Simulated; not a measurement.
**BS+ (singlet): one geometry, many settings**

What do other methods and options give for BS+ (singlet) at this geometry, and how long do they take?

Method: the settings change from run to run; program: unnamed code, Gaussian basis.

14 further runs of the same task are left out: 2 for a known fault of the program, 1 for a mislabelled method, 5 that didn't finish, 6 set aside as unsound or not needed.

## 1. The geometry

The geometry is a PBE0/def2-TZVP stationary point (not a proven minimum) of the parent state, kept for this charge and spin.

2 atoms, charge 1, spin multiplicity 1.

Atoms are counted from 1 here; the program's logs count them from 0.

Bond lengths: B1–S2 1.608 Å.

## 2. CCSDT(Q)/B on RHF/def2-mTZVP

The input, in.yaml:

```yaml
crystal:
  periodic: [false, false, false]
  atoms:
    - {symbol: B, position_ang: [0.000000, 0.000000, 0.000000]}
    - {symbol: S, position_ang: [0.000000, 0.000000, 1.607700]}
basis:
  gaussian: {orbitals: def2-mTZVP}
total_charge: 1
magnetization: {spin_polarized: false}
correlation: {method: ccsdt_q_b, electrons: outside_noble_gas, diis_vectors: 2}
```

The run is started by

```
$ dft run in.yaml --threads 1 --pin off --events-out ev --progress --plain --max-ram 2393MiB
```

Standard output, cut to the lines that bear on the results:

```text
Functional definition: HF
  name "HF"
  cite "Fock, Z. Phys. 61, 126 (1930) doi:10.1007/BF01340294"
  parent pbe
[...]
620 factors; integrals over basis functions are off by at most 2.2e-7 eV
[...]
mean field -11476.31491150 eV, -421.7467940719 hartree, gradient 1.4e-6 eV, S^2 0.000000; 3 other end points of the search recorded, 0 dependent functions left out; unrestricted orbitals would lower it
[...]
determinant -11476.31491150 eV, -421.7467940719 hartree, with singles and doubles -11482.35227195 eV, -421.9686629761 hartree
determinant -11472.27273624 eV, -421.5982468709 hartree, with singles and doubles -11477.54969120 eV, -421.7921713890 hartree
unrestricted determinant -11477.86191344 eV, -421.8036453446 hartree, S^2 1.0554
6 core orbitals not correlated: weight in the atoms' cores, before any rotation towards them, 1.000 or more for the frozen orbitals, at most 0.000 for the correlated occupied ones
reference -11476.31491150 eV, -421.7467940719 hartree; 4, 4 occupied and 31, 31 virtual orbitals, 620 factors
second order -5.71037951 eV of doubles, -0.00000000 eV of singles
cycle   1  -5.59470618 eV  change    1.2e-1 eV  update   1.6e-1
[...]
cycle  35  -6.53154076 eV  change   -3.3e-7 eV  update   2.0e-7
perturbative correction -0.00372169 eV, -0.0001367697 hartree
Total energy: -11482.85017395 eV, -421.9869605374 hartree
```

Wall time 4.1 s (1 thread of Arm Neoverse V2, shared host).

From the report: correlation -6.5353 eV; T1 0.041; largest double amplitude 0.12.

## 3. CCSD(T) on RHF/cc-pVTZ

The input, in.yaml:

```yaml
crystal:
  periodic: [false, false, false]
  atoms:
    - {symbol: B, position_ang: [0.000000, 0.000000, 0.000000]}
    - {symbol: S, position_ang: [0.000000, 0.000000, 1.607700]}
basis:
  gaussian: {orbitals: cc-pVTZ}
total_charge: 1
magnetization: {spin_polarized: false}
correlation: {method: ccsd_t, electrons: outside_noble_gas, diis_vectors: 2}
```

Same command.

Standard output, cut to the lines that bear on the results:

```text
Functional definition: HF
  name "HF"
  cite "Fock, Z. Phys. 61, 126 (1930) doi:10.1007/BF01340294"
  parent pbe
[...]
378 factors; integrals over basis functions are off by at most 1.3e-3 eV
[...]
mean field -11476.75350637 eV, -421.7629121363 hartree, gradient 2.2e-6 eV, S^2 0.000000; 3 other end points of the search recorded, 0 dependent functions left out; unrestricted orbitals would lower it
[...]
determinant -11476.75350637 eV, -421.7629121363 hartree, with singles and doubles -11483.89278877 eV, -422.0252759251 hartree
determinant -11472.63806877 eV, -421.6116725941 hartree, with singles and doubles -11479.02942229 eV, -421.8465505036 hartree
unrestricted determinant -11478.32565260 eV, -421.8206874447 hartree, S^2 1.0508
6 core orbitals not correlated: weight in the atoms' cores, before any rotation towards them, 1.000 or more for the frozen orbitals, at most 0.000 for the correlated occupied ones
reference -11476.75350637 eV, -421.7629121363 hartree; 4, 4 occupied and 54, 54 virtual orbitals, 378 factors
second order -6.74580358 eV of doubles, -0.00000000 eV of singles
cycle   1  -7.04707163 eV  change   -2.2e-1 eV  update   2.4e-2
[...]
cycle  12  -7.07468800 eV  change   -1.5e-6 eV  update   2.6e-6
perturbative correction -0.56149618 eV, -0.0206346042 hartree
Total energy: -11484.38969055 eV, -422.0435367289 hartree
```

It took 2.3 s on 1 thread of Arm Neoverse V2, shared host.

From the report: correlation -7.6362 eV; T1 0.034; largest double amplitude 0.10.

## 4. MP2 on RHF/def2-TZVP

The input, in.yaml:

```yaml
crystal:
  periodic: [false, false, false]
  atoms:
    - {symbol: B, position_ang: [0.000000, 0.000000, 0.000000]}
    - {symbol: S, position_ang: [0.000000, 0.000000, 1.607700]}
basis:
  gaussian: {orbitals: def2-TZVP, fitting: {mean_field: def2-universal-jkfit}, point_charges: [{charge: -0.50, position_ang: [2.749, 0.717, 0.996]}]}
total_charge: 1
magnetization: {spin_polarized: false}
correlation: {method: mp2, electrons: all}
```

Launched as before.

Standard output:

```text
Functional definition: HF
  name "HF"
  cite "Fock, Z. Phys. 61, 126 (1930) doi:10.1007/BF01340294"
  parent pbe
  exchange = exact_x
  correlation = 0
203 factors; integrals over basis functions are off by at most 2.8e-1 eV
mean field evaluation 1: about -11475.8111 eV, gradient 2.9e1 eV
mean field evaluation 2: about -11475.8094 eV, gradient 3.2e1 eV
mean field evaluation 4: about -11478.8474 eV, gradient 1.4e0 eV
mean field evaluation 8: about -11478.8931 eV, gradient 1.4e-4 eV
mean field evaluation 16: about -11475.0040 eV, gradient 1.9e-1 eV
mean field -11478.89309848 eV, -421.8415406960 hartree, gradient 2.1e-6 eV, S^2 0.000000; 3 other end points of the search recorded, 0 dependent functions left out; unrestricted orbitals would lower it
mean field evaluation 32: about -11479.0261 eV, gradient 6.7e0 eV
unrestricted determinant -11480.77410771 eV, -421.9106665103 hartree, S^2 1.0539
reference -11478.89309848 eV, -421.8415406960 hartree; 10, 10 occupied and 58, 58 virtual orbitals, 203 factors
second order -9.89510852 eV of doubles, -0.00000000 eV of singles
Total energy: -11488.78820700 eV, -422.2051792270 hartree
```

Wall time 0.48 s (1 thread of Arm Neoverse V2, shared host).

## 5. CCSD(T) on RHF/cc-pVTZ

The input, in.yaml:

```yaml
crystal:
  periodic: [false, false, false]
  atoms:
    - {symbol: B, position_ang: [0.000000, 0.000000, 0.000000]}
    - {symbol: S, position_ang: [0.000000, 0.000000, 1.607700]}
basis:
  gaussian: {orbitals: cc-pVTZ}
total_charge: 1
magnetization: {spin_polarized: false}
correlation: {method: ccsd_t, electrons: all}
```

Same command.

Standard output, cut to the lines that bear on the results:

```text
Functional definition: HF
  name "HF"
  cite "Fock, Z. Phys. 61, 126 (1930) doi:10.1007/BF01340294"
  parent pbe
[...]
378 factors; integrals over basis functions are off by at most 1.3e-3 eV
[...]
mean field -11476.75350637 eV, -421.7629121363 hartree, gradient 2.2e-6 eV, S^2 0.000000; 3 other end points of the search recorded, 0 dependent functions left out; unrestricted orbitals would lower it
[...]
determinant -11476.75350637 eV, -421.7629121363 hartree, with singles and doubles -11485.07426298 eV, -422.0686943015 hartree
determinant -11472.63806877 eV, -421.6116725941 hartree, with singles and doubles -11480.24803684 eV, -421.8913337624 hartree
unrestricted determinant -11478.32565260 eV, -421.8206874447 hartree, S^2 1.0508
reference -11476.75350637 eV, -421.7629121363 hartree; 10, 10 occupied and 54, 54 virtual orbitals, 378 factors
second order -7.99275885 eV of doubles, -0.00000000 eV of singles
cycle   1  -8.24994761 eV  change   -4.0e-1 eV  update   2.7e-2
[...]
cycle   9  -8.28228052 eV  change    7.4e-6 eV  update   1.5e-5
perturbative correction -0.59305068 eV, -0.0217942104 hartree
Total energy: -11485.62883757 eV, -422.0890745420 hartree
```

It took 2.9 s on 1 thread of Arm Neoverse V2, shared host.

From the report: correlation -8.8753 eV; T1 0.022; largest double amplitude 0.09.

## 6. MRCISD+Q(relaxed)(4,6)/STO-3G

The input, in.yaml:

```yaml
crystal:
  periodic: [false, false, false]
  atoms:
    - {symbol: B, position_ang: [0.000000, 0.000000, 0.000000]}
    - {symbol: S, position_ang: [0.000000, 0.000000, 1.607700]}
basis:
  gaussian: {orbitals: STO-3G}
total_charge: 1
correlation: {method: fic_mrcisd_q_relaxed, electrons: outside_noble_gas, active_space: {window: {electrons: 4, orbitals: 6}, states: [{multiplicity: 1, weights: [1, 1]}], root: 0}}
```

Launched as before.

Standard output, cut to the lines that bear on the results:

```text
Functional definition: HF
  name "HF"
  cite "Fock, Z. Phys. 61, 126 (1930) doi:10.1007/BF01340294"
  parent pbe
[...]
223 factors; integrals over basis functions are off by at most 2.7e-8 eV
[...]
mean field -11350.78376528 eV, -417.1336095364 hartree, gradient 2.5e-6 eV, S^2 0.000000; 5 other end points of the search recorded, 0 dependent functions left out; unrestricted orbitals would lower it
reference -11350.78376528 eV, -417.1336095364 hartree; 10, 10 occupied and 4, 4 virtual orbitals, 223 factors
state -11353.30110850 eV, -417.2261201937 hartree
state -11352.96859866 eV, -417.2139006824 hartree
contracted CI cycle   1: correlation 0.00000000 eV, 0.0000000000 hartree, residual 6.33e0 eV
contracted CI cycle   2: correlation -1.03812148 eV, -0.0381502608 hartree, residual 1.53e0 eV
contracted CI cycle   3: correlation -1.12161562 eV, -0.0412186139 hartree, residual 1.17e0 eV
[...]
contracted CI cycle   3: correlation -1.01162318 eV, -0.0371764662 hartree, residual 7.84e-1 eV
contracted CI cycle   4: correlation -1.02854748 eV, -0.0377984225 hartree, residual 4.21e-1 eV
contracted CI cycle   5: correlation -1.03313375 eV, -0.0379669652 hartree, residual 2.02e-1 eV
contracted CI cycle   6: correlation -1.03405631 eV, -0.0380008684 hartree, residual 1.07e-1 eV
contracted CI cycle   7: correlation -1.03434259 eV, -0.0380113890 hartree, residual 3.57e-2 eV
contracted CI cycle   8: correlation -1.03437671 eV, -0.0380126430 hartree, residual 1.32e-2 eV
contracted CI cycle   9: correlation -1.03438108 eV, -0.0380128036 hartree, residual 4.12e-3 eV
contracted CI cycle  10: correlation -1.03438154 eV, -0.0380128205 hartree, residual 1.51e-3 eV
contracted CI cycle  11: correlation -1.03438159 eV, -0.0380128224 hartree, residual 8.97e-4 eV
state -11352.96859866 eV, -417.2139006824 hartree; corrected -11354.04174071 eV, -417.2533379253 hartree
Total energy: -11354.89293340 eV, -417.2846186796 hartree
```

It took 0.69 s on 1 thread of Arm Neoverse V2, shared host.

From the report: 225 determinants; active occupations (of the averaged states) 1.77, 1.41, 0.65, 0.09, 0.08, 0.00.

## 7. CCSDT(Q) on UHF/cc-pVDZ

The input, in.yaml:

```yaml
crystal:
  periodic: [false, false, false]
  atoms:
    - {symbol: B, position_ang: [0.000000, 0.000000, 0.000000]}
    - {symbol: S, position_ang: [0.000000, 0.000000, 1.607700]}
basis:
  gaussian: {orbitals: cc-pVDZ, fitting: {mean_field: def2-universal-jkfit}}
total_charge: 1
magnetization: {spin_polarized: true, initial_magnetization: 0}
correlation: {method: ccsdt_q, electrons: outside_noble_gas}
```

The command is unchanged.

Standard output, cut to the lines that bear on the results:

```text
Functional definition: HF
  name "HF"
  cite "Fock, Z. Phys. 61, 126 (1930) doi:10.1007/BF01340294"
  parent pbe
[...]
203 factors; integrals over basis functions are off by at most 3.6e-2 eV
[...]
mean field -11477.74727782 eV, -421.7994325635 hartree, gradient 9.7e-7 eV, S^2 1.046909; 19 other end points of the search recorded, 0 dependent functions left out
determinant -11477.74727782 eV, -421.7994325635 hartree, with singles and doubles -11482.08740099 eV, -421.9589291482 hartree
determinant -11476.29415340 eV, -421.7460312259 hartree, with singles and doubles -11482.05839504 eV, -421.9578631989 hartree
determinant -11476.22948625 eV, -421.7436547518 hartree, with singles and doubles -11482.11265686 eV, -421.9598572841 hartree
determinant -11473.75345450 eV, -421.6526622636 hartree, with singles and doubles -11478.47862087 eV, -421.8263089248 hartree
determinant -11472.09815019 eV, -421.5918309522 hartree, with singles and doubles -11477.20623627 eV, -421.7795496532 hartree
determinant -11477.74727782 eV, -421.7994325635 hartree, with singles and doubles -11482.09191263 eV, -421.9590949479 hartree
determinant -11476.29415340 eV, -421.7460312259 hartree, with singles and doubles -11482.08297814 eV, -421.9587666112 hartree
determinant -11476.22948625 eV, -421.7436547518 hartree, with singles and doubles -11482.11463278 eV, -421.9599298978 hartree
6 core orbitals not correlated: weight in the atoms' cores, before any rotation towards them, 1.000 or more for the frozen orbitals, at most 0.000 for the correlated occupied ones
reference -11476.22948625 eV, -421.7436547518 hartree; 4, 4 occupied and 22, 22 virtual orbitals, 203 factors
second order -5.52456715 eV of doubles, -0.00000000 eV of singles
cycle   1  -5.46654620 eV  change    5.8e-2 eV  update   1.5e-1
[...]
cycle  19  -6.34315338 eV  change    2.5e-7 eV  update   1.8e-7
perturbative correction -0.03418256 eV, -0.0012561860 hartree
Total energy: -11482.60682219 eV, -421.9780175251 hartree
```

Run time: 5.5 s. Hardware: 1 thread of Arm Neoverse V2, shared host.

From the report: ⟨S²⟩ of the determinant 0.000 (pure singlet: 0.00); correlation -6.3773 eV; T1 0.041; largest double amplitude 0.12.

## 8. All runs side by side

| level | correlated | functions | energy (eV) | time |
| --- | --- | --- | --- | --- |
| CCSDT(Q)/B on RHF/def2-mTZVP | outside noble gas | 41 | -11482.8502 | 4.1 s |
| CCSD(T) on RHF/cc-pVTZ | outside noble gas | 64 | -11484.3897 | 2.3 s |
| MP2 on RHF/def2-TZVP (beside a point charge) | all | 68 | -11488.7882 | 0.48 s |
| CCSD(T) on RHF/cc-pVTZ | all | 64 | -11485.6288 | 2.9 s |
| MRCISD+Q(relaxed)(4,6)/STO-3G (lowest root of an average) | outside noble gas | 14 | -11354.8929 | 0.69 s |
| CCSDT(Q) on UHF/cc-pVDZ | outside noble gas | 32 | -11482.6068 | 5.5 s |

## 9. Results

| quantity | value |
| --- | --- |
| runs | 6 |
| quickest | MP2 on RHF/def2-TZVP (beside a point charge), 0.48 s |
| slowest | CCSDT(Q) on UHF/cc-pVDZ, 5.5 s |

**Reading.** Total energies in different bases, with other cores or another treatment of relativity can't be set against each other. CCSDT(Q) on UHF/cc-pVDZ took 12 times as long as MP2 on RHF/def2-TZVP (beside a point charge); the jobs differ in more than the method.
